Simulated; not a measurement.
# MgBH (singlet): correlated methods under varied settings at scale of all distances = 2.405

Aim: run MgBH (singlet) at one geometry under a spread of methods and options, and see what each costs and gives.

The runs use an electronic-structure code, Gaussian basis; the settings change from run to run.

19 further runs of the same task are left out: 4 for a known fault of the program, 12 that didn't finish, 3 set aside as unsound or not needed. Runs told in other sessions of the task aren't counted.

## 1. The geometry

The geometry derives from a PBE0/def2-TZVP stationary point (not a proven minimum). All distances are scaled together.

3 atoms, charge 0, spin multiplicity 1.

Atoms are counted from 1 here; the program's logs count them from 0.

No contacts short enough for the rule that draws bonds.

## 2. HF/def2-mTZVP

Input file in.yaml:

```yaml
crystal:
  periodic: [false, false, false]
  atoms:
    - {symbol: B, position_ang: [0.000000, -0.456627, 3.825989]}
    - {symbol: Mg, position_ang: [0.000000, 0.108634, -1.907683]}
    - {symbol: H, position_ang: [0.000000, 2.278158, 4.964047]}
basis:
  gaussian: {orbitals: def2-mTZVP}
magnetization: {spin_polarized: true, initial_magnetization: 0}
hamiltonian: {xc: hf}
scf: {lower_state_search: light}
output: {orbitals: {seedname: orbitals}}
```

Run with:

```console
$ dft run in.yaml --threads 1 --pin off --events-out ev --progress --plain --max-ram 2393MiB
```

Log:

```text
Functional definition: HF
  name "HF"
  cite "Fock, Z. Phys. 61, 126 (1930) doi:10.1007/BF01340294"
  parent pbe
  exchange = exact_x
  correlation = 0
356 factors; integrals over basis functions are off by at most 3.9e-4 eV
mean field evaluation 1: about -6108.6431 eV, gradient 8.5e0 eV
mean field evaluation 2: about -6108.6433 eV, gradient 8.5e0 eV
mean field evaluation 4: about -6110.6084 eV, gradient 7.4e-1 eV
mean field evaluation 8: about -6110.6175 eV, gradient 1.1e-3 eV
mean field evaluation 16: about -6110.6163 eV, gradient 4.8e-1 eV
mean field evaluation 32: about -6111.5615 eV, gradient 3.5e0 eV
mean field evaluation 64: about -6112.6823 eV, gradient 7.7e-2 eV
mean field evaluation 96: about -6112.6864 eV, gradient 6.7e-2 eV
mean field evaluation 128: about -6112.6960 eV, gradient 3.8e-1 eV
mean field evaluation 160: about -6112.6062 eV, gradient 1.5e0 eV
mean field evaluation 192: about -6112.6555 eV, gradient 4.4e-2 eV
mean field evaluation 224: about -6110.6175 eV, gradient 6.1e-4 eV
mean field -6112.71750462 eV, -224.6382249460 hartree, gradient 3.3e-6 eV, S^2 0.952819; 6 other end points of the search recorded, 0 dependent functions left out
reference -6112.71750462 eV, -224.6382249460 hartree; 9, 9 occupied and 27, 27 virtual orbitals, 356 factors
Total energy: -6112.71750462 eV, -224.6382249460 hartree
```

It took 0.63 s on 1 thread of Intel Xeon at 2.60GHz, shared host.

From the report: ⟨S²⟩ of the determinant 0.953 (pure singlet: 0.00). The determinant of HF (⟨S²⟩ 0.95) is far from a pure spin state, so its energy mixes those of several spin states; that is harmless only where they are near-degenerate.

## 3. NEVPT2(2,6)/cc-pVDZ

Input file in.yaml:

```yaml
crystal:
  periodic: [false, false, false]
  atoms:
    - {symbol: B, position_ang: [0.000000, -0.456627, 3.825989]}
    - {symbol: Mg, position_ang: [0.000000, 0.108634, -1.907683]}
    - {symbol: H, position_ang: [0.000000, 2.278158, 4.964047]}
basis:
  gaussian: {orbitals: cc-pVDZ}
correlation: {method: sc_nevpt2, electrons: outside_noble_gas, active_space: {window: {electrons: 2, orbitals: 6}}}
accuracy: high
```

The command is unchanged.

Log:

```text
Functional definition: HF
  name "HF"
  cite "Fock, Z. Phys. 61, 126 (1930) doi:10.1007/BF01340294"
  parent pbe
  exchange = exact_x
  correlation = 0
664 factors; integrals over basis functions are off by at most 3.3e-9 eV
mean field evaluation 1: about -6108.2895 eV, gradient 1.3e1 eV
mean field evaluation 2: about -6108.2898 eV, gradient 1.3e1 eV
mean field evaluation 4: about -6110.5153 eV, gradient 1.2e0 eV
mean field evaluation 8: about -6110.5294 eV, gradient 1.9e-5 eV
mean field evaluation 16: about -6108.4056 eV, gradient 6.1e0 eV
mean field evaluation 32: about -6103.1125 eV, gradient 2.8e-4 eV
mean field evaluation 64: about -6100.9467 eV, gradient 6.1e0 eV
mean field -6110.52935722 eV, -224.5578120121 hartree, gradient 1.3e-8 eV, S^2 0.000000; 5 other end points of the search recorded, 0 dependent functions left out; unrestricted orbitals would lower it
reference -6110.52935722 eV, -224.5578120121 hartree; 9, 9 occupied and 28, 28 virtual orbitals, 664 factors
state -6112.85839227 eV, -224.6434024717 hartree
state -6112.85839227 eV, -224.6434024717 hartree; corrected -6114.49981200 eV, -224.7037235343 hartree
state -6111.40561726 eV, -224.5900139746 hartree
state -6111.40561726 eV, -224.5900139746 hartree; corrected -6113.63659784 eV, -224.6720009989 hartree
state -6112.85839227 eV, -224.6434024717 hartree; corrected -6114.49981200 eV, -224.7037235343 hartree
Total energy: -6114.49981200 eV, -224.7037235343 hartree
```

Wall time 10 s (1 thread of Intel Xeon at 2.60GHz, shared host).

From the report: 26 determinants; active occupations 1.47, 0.53, 0.00, 0.00, 0.00, 0.00.

## 4. CASSCF(4,8)/cc-pVDZ

in.yaml, as its differences from that of step 3:

```diff
@@ -8,3 +8,2 @@
   gaussian: {orbitals: cc-pVDZ}
-correlation: {method: sc_nevpt2, electrons: outside_noble_gas, active_space: {window: {electrons: 2, orbitals: 6}}}
-accuracy: high
+correlation: {active_space: {window: {electrons: 4, orbitals: 8}}}
```

Launched as before.

Log:

```text
Functional definition: HF
  name "HF"
  cite "Fock, Z. Phys. 61, 126 (1930) doi:10.1007/BF01340294"
  parent pbe
  exchange = exact_x
  correlation = 0
341 factors; integrals over basis functions are off by at most 3.7e-4 eV
mean field evaluation 1: about -6108.2895 eV, gradient 1.3e1 eV
mean field evaluation 2: about -6108.2897 eV, gradient 1.3e1 eV
mean field evaluation 4: about -6110.5152 eV, gradient 1.2e0 eV
mean field evaluation 8: about -6110.5294 eV, gradient 1.9e-5 eV
mean field evaluation 16: about -6110.3947 eV, gradient 1.5e0 eV
mean field evaluation 32: about -6095.7030 eV, gradient 1.7e1 eV
mean field evaluation 64: about -6106.9116 eV, gradient 1.0e1 eV
mean field -6110.52938151 eV, -224.5578129050 hartree, gradient 1.5e-6 eV, S^2 0.000000; 5 other end points of the search recorded, 0 dependent functions left out
reference -6110.52938151 eV, -224.5578129050 hartree; 9, 9 occupied and 28, 28 virtual orbitals, 341 factors
state -6113.71891057 eV, -224.6750259359 hartree
1 active orbitals were swapped for others, from the solution at -6113.69852581 eV, -224.6742768097 hartree to that at -6113.71891057 eV, -224.6750259359 hartree; typed "places" are swapped only where nearly empty or full, and so, without "given_window_search", are "orbital_numbers", "shells" and a window whose orbitals a file names under [Active]
Total energy: -6113.71891057 eV, -224.6750259359 hartree
```

Run time: 9 s. Hardware: 1 thread of Intel Xeon at 2.60GHz, shared host.

From the report: 784 determinants; active occupations 1.85, 1.46, 0.54, 0.05, 0.05, 0.05, 0.00, 0.00.

## 5. BCCD(T) on RHF/x2c-TZVPPall

in.yaml, as its differences from that of step 4:

```diff
@@ -7,3 +7,5 @@
 basis:
-  gaussian: {orbitals: cc-pVDZ}
-correlation: {active_space: {window: {electrons: 4, orbitals: 8}}}
+  gaussian: {orbitals: x2c-TZVPPall}
+magnetization: {spin_polarized: false}
+correlation: {method: bccd_t, electrons: outside_noble_gas}
+accuracy: high
```

The command is unchanged.

Log:

```text
Functional definition: HF
  name "HF"
  cite "Fock, Z. Phys. 61, 126 (1930) doi:10.1007/BF01340294"
  parent pbe
  exchange = exact_x
  correlation = 0
1041 factors; integrals over basis functions are off by at most 1.1e-8 eV
mean field evaluation 1: about -6117.1769 eV, gradient 1.2e1 eV
mean field evaluation 2: about -6117.1773 eV, gradient 1.2e1 eV
mean field evaluation 4: about -6119.1625 eV, gradient 1.3e0 eV
mean field evaluation 8: about -6119.1755 eV, gradient 4.5e-5 eV
mean field evaluation 16: about -6117.1766 eV, gradient 1.2e1 eV
mean field -6119.17549991 eV, -224.8755518954 hartree, gradient 2.8e-8 eV, S^2 0.000000; 0 other end points of the search recorded, 0 dependent functions left out; unrestricted orbitals would lower it
mean field evaluation 32: about -6121.2876 eV, gradient 6.4e-2 eV
unrestricted determinant -6121.28807972 eV, -224.9531877716 hartree, S^2 0.9599
6 core orbitals not correlated: weight in the atoms' cores, before any rotation towards them, 1.000 or more for the frozen orbitals, at most 0.000 for the correlated occupied ones
reference -6119.17549991 eV, -224.8755518954 hartree; 3, 3 occupied and 68, 68 virtual orbitals, 1041 factors
second order -3.00796681 eV of doubles, -0.00000000 eV of singles
cycle   1  -3.61417641 eV  change   -8.8e-1 eV  update   1.6e-1
cycle   2  -4.35766716 eV  change   -7.4e-1 eV  update   9.7e-2
cycle   3  -4.78951770 eV  change   -4.3e-1 eV  update   6.8e-2
cycle   4  -4.69478709 eV  change    9.5e-2 eV  update   2.5e-2
cycle   5  -4.77268669 eV  change   -7.8e-2 eV  update   2.0e-2
cycle   6  -4.79847806 eV  change   -2.6e-2 eV  update   8.5e-3
cycle   7  -4.78038072 eV  change    1.8e-2 eV  update   2.2e-3
cycle   8  -4.78214006 eV  change   -1.8e-3 eV  update   9.3e-4
cycle   9  -4.78422983 eV  change   -2.1e-3 eV  update   4.1e-4
cycle  10  -4.78382522 eV  change    4.0e-4 eV  update   9.4e-5
cycle  11  -4.78383908 eV  change   -1.4e-5 eV  update   2.9e-5
cycle  12  -4.78387595 eV  change   -3.7e-5 eV  update   1.2e-5
cycle  13  -4.78386948 eV  change    6.5e-6 eV  update   4.6e-6
cycle  14  -4.78387185 eV  change   -2.4e-6 eV  update   2.7e-6
cycle  15  -4.78387213 eV  change   -2.9e-7 eV  update   1.8e-6
cycle  16  -4.78387172 eV  change    4.1e-7 eV  update   1.4e-6
cycle  17  -4.78387277 eV  change   -1.0e-6 eV  update   1.3e-6
cycle  18  -4.78386745 eV  change    5.3e-6 eV  update   1.5e-6
cycle  19  -4.78386579 eV  change    1.7e-6 eV  update   1.2e-6
cycle  20  -4.78386432 eV  change    1.5e-6 eV  update   1.0e-6
cycle  21  -4.78386400 eV  change    3.2e-7 eV  update   9.7e-7
cycle  22  -4.78386461 eV  change   -6.0e-7 eV  update   8.8e-7
cycle  23  -4.78386600 eV  change   -1.4e-6 eV  update   5.5e-7
cycle  24  -4.78386570 eV  change    3.1e-7 eV  update   3.1e-7
cycle  25  -4.78386466 eV  change    1.0e-6 eV  update   1.9e-7
cycle  26  -4.78386480 eV  change   -1.4e-7 eV  update   9.4e-8
cycle  27  -4.78386476 eV  change    4.0e-8 eV  update   5.9e-8
cycle  28  -4.78386481 eV  change   -4.8e-8 eV  update   4.0e-8
cycle  29  -4.78386489 eV  change   -7.8e-8 eV  update   2.2e-8
cycle  30  -4.78386488 eV  change    7.2e-9 eV  update   7.2e-9
cycle  31  -4.78386488 eV  change    6.0e-9 eV  update   3.5e-9
cycle  32  -4.78386487 eV  change    1.9e-9 eV  update   2.2e-9
cycle  33  -4.78386487 eV  change   2.7e-10 eV  update   1.1e-9
cycle  34  -4.78386487 eV  change  -4.9e-10 eV  update  8.2e-10
cycle  35  -4.78386488 eV  change  -9.5e-10 eV  update  7.0e-10
cycle  36  -4.78386488 eV  change  -1.3e-10 eV  update  5.4e-10
perturbative correction -0.26637394 eV, -0.0097890616 hartree
WARN: these amplitudes may be one of several solutions (largest doubles amplitude 0.50, level shift 1.38 eV)
Total energy: -6124.22573872 eV, -225.0611447486 hartree
Relativity: scalar
```

It took 4.3 s on 1 thread of Intel Xeon at 2.60GHz, shared host; peak memory 0.32 GiB.

From the report: correlation -5.0502 eV; largest double amplitude 0.50. The report flags that the cluster equations may have other roots.

## 6. CISDT/STO-3G

Input file in.yaml:

```yaml
crystal:
  periodic: [false, false, false]
  atoms:
    - {symbol: B, position_ang: [0.000000, -0.456627, 3.825989]}
    - {symbol: Mg, position_ang: [0.000000, 0.108634, -1.907683]}
    - {symbol: H, position_ang: [0.000000, 2.278158, 4.964047]}
basis:
  gaussian: {orbitals: STO-3G}
correlation: {active_space: {ras: {orbitals: [3, 0, 6], electrons: 6, max_holes: 3, max_particles: 3}, fixed_orbitals: true}}
output: {forces: true}
```

Launched as before.

Log:

```text
Functional definition: HF
  name "HF"
  cite "Fock, Z. Phys. 61, 126 (1930) doi:10.1007/BF01340294"
  parent pbe
  exchange = exact_x
  correlation = 0
152 factors; integrals over basis functions are off by at most 5.9e-5 eV
mean field evaluation 1: about -6022.0522 eV, gradient 7.3e0 eV
mean field evaluation 2: about -6022.0563 eV, gradient 7.2e0 eV
mean field evaluation 4: about -6025.4944 eV, gradient 8.5e0 eV
mean field evaluation 8: about -6025.7748 eV, gradient 5.5e0 eV
mean field evaluation 16: about -6008.7116 eV, gradient 3.4e0 eV
mean field evaluation 32: about -6017.6075 eV, gradient 3.8e0 eV
mean field evaluation 64: about -6023.2143 eV, gradient 1.5e-1 eV
mean field evaluation 96: about -6024.9406 eV, gradient 1.2e1 eV
mean field -6026.09201701 eV, -221.4547969934 hartree, gradient 5.1e-6 eV, S^2 0.000000; 3 other end points of the search recorded, 0 dependent functions left out
reference -6026.09201701 eV, -221.4547969934 hartree; 9, 9 occupied and 6, 6 virtual orbitals, 152 factors
state -6032.01445582 eV, -221.6724426052 hartree
the calculation of the forces begins
Total energy: -6032.01445582 eV, -221.6724426052 hartree
Atom 0 at     0.000000    -0.456627     3.825989 Å, force    -0.000000     0.049352     0.020160 eV/Å
Atom 1 at     0.000000     0.108634    -1.907683 Å, force    -0.000000    -0.000042     0.000343 eV/Å
Atom 2 at     0.000000     2.278158     4.964047 Å, force     0.000000    -0.049310    -0.020504 eV/Å
Dipole moment:     0.000000    -0.092403    -0.039482 e Å
```

Wall time 0.33 s (1 thread of Intel Xeon at 2.60GHz, shared host).

From the report: 1,056 determinants.

## 7. CISDT/STO-3G

in.yaml, as its differences from that of step 6:

```diff
@@ -9,2 +9 @@
 correlation: {active_space: {ras: {orbitals: [3, 0, 6], electrons: 6, max_holes: 3, max_particles: 3}, fixed_orbitals: true}}
-output: {forces: true}
```

Same command.

Log:

```text
Functional definition: HF
  name "HF"
  cite "Fock, Z. Phys. 61, 126 (1930) doi:10.1007/BF01340294"
  parent pbe
  exchange = exact_x
  correlation = 0
152 factors; integrals over basis functions are off by at most 5.9e-5 eV
mean field evaluation 1: about -6022.0522 eV, gradient 7.3e0 eV
mean field evaluation 2: about -6022.0563 eV, gradient 7.2e0 eV
mean field evaluation 4: about -6025.4944 eV, gradient 8.5e0 eV
mean field evaluation 8: about -6025.7748 eV, gradient 5.5e0 eV
mean field evaluation 16: about -6008.7116 eV, gradient 3.4e0 eV
mean field evaluation 32: about -6017.6075 eV, gradient 3.8e0 eV
mean field evaluation 64: about -6023.2143 eV, gradient 1.5e-1 eV
mean field evaluation 96: about -6024.9406 eV, gradient 1.2e1 eV
mean field -6026.09201701 eV, -221.4547969934 hartree, gradient 5.1e-6 eV, S^2 0.000000; 3 other end points of the search recorded, 0 dependent functions left out
reference -6026.09201701 eV, -221.4547969934 hartree; 9, 9 occupied and 6, 6 virtual orbitals, 152 factors
state -6032.01445582 eV, -221.6724426052 hartree
Total energy: -6032.01445582 eV, -221.6724426052 hartree
```

It took 0.24 s on 1 thread of Intel Xeon at 2.60GHz, shared host.

From the report: 1,056 determinants.

## 8. NEVPT2(2,5)/cc-pVDZ

Input file in.yaml:

```yaml
crystal:
  periodic: [false, false, false]
  atoms:
    - {symbol: B, position_ang: [0.000000, -0.456627, 3.825989]}
    - {symbol: Mg, position_ang: [0.000000, 0.108634, -1.907683]}
    - {symbol: H, position_ang: [0.000000, 2.278158, 4.964047]}
basis:
  gaussian: {orbitals: cc-pVDZ}
correlation: {method: sc_nevpt2, electrons: outside_noble_gas, active_space: {window: {electrons: 2, orbitals: 5}, states: [{multiplicity: 1, weights: [1, 1, 1, 1]}, {multiplicity: 3, weights: [1]}], root: 0}}
output: {forces: true}
```

The command is unchanged.

Log:

```text
Functional definition: HF
  name "HF"
  cite "Fock, Z. Phys. 61, 126 (1930) doi:10.1007/BF01340294"
  parent pbe
  exchange = exact_x
  correlation = 0
611 factors; integrals over basis functions are off by at most 2.0e-7 eV
mean field evaluation 1: about -6108.2895 eV, gradient 1.3e1 eV
mean field evaluation 2: about -6108.2898 eV, gradient 1.3e1 eV
mean field evaluation 4: about -6110.5153 eV, gradient 1.2e0 eV
mean field evaluation 8: about -6110.5294 eV, gradient 1.9e-5 eV
mean field evaluation 16: about -6110.3948 eV, gradient 1.5e0 eV
mean field evaluation 32: about -6103.1125 eV, gradient 2.0e-6 eV
mean field evaluation 64: about -6106.9246 eV, gradient 1.0e1 eV
mean field -6110.52935721 eV, -224.5578120118 hartree, gradient 1.5e-6 eV, S^2 0.000000; 5 other end points of the search recorded, 0 dependent functions left out; unrestricted orbitals would lower it
reference -6110.52935721 eV, -224.5578120118 hartree; 9, 9 occupied and 28, 28 virtual orbitals, 611 factors
state -6112.82736503 eV, -224.6422622418 hartree
state -6112.54516236 eV, -224.6318914848 hartree
state -6112.54452466 eV, -224.6318680497 hartree
state -6107.62714677 eV, -224.4511577455 hartree
state -6112.82736503 eV, -224.6422622418 hartree; corrected -6114.51493799 eV, -224.7042794042 hartree
state -6112.54516236 eV, -224.6318914848 hartree; corrected -6114.22999975 eV, -224.6938081169 hartree
state -6112.54452466 eV, -224.6318680497 hartree; corrected -6114.23003797 eV, -224.6938095214 hartree
state -6107.62714677 eV, -224.4511577455 hartree; corrected -6109.38463606 eV, -224.5157442857 hartree
state -6112.57346667 eV, -224.6329316492 hartree
state -6112.57346667 eV, -224.6329316492 hartree; corrected -6114.25867864 eV, -224.6948620467 hartree
the calculation of the forces begins
Total energy: -6114.51493799 eV, -224.7042794042 hartree
Atom 0 at     0.000000    -0.456627     3.825989 Å, force    -0.000000     0.534191     0.220939 eV/Å
Atom 1 at     0.000000     0.108634    -1.907683 Å, force     0.000000    -0.000424     0.000372 eV/Å
Atom 2 at     0.000000     2.278158     4.964047 Å, force    -0.000000    -0.533767    -0.221311 eV/Å
Dipole moment:    -0.000000    -0.110782    -0.068090 e Å
```

Wall time 1.9 s (1 thread of Intel Xeon at 2.60GHz, shared host).

From the report: 17 determinants; active occupations (of the averaged states) 1.18, 0.40, 0.20, 0.20, 0.02.

(Part 1 of 2 ends here.)
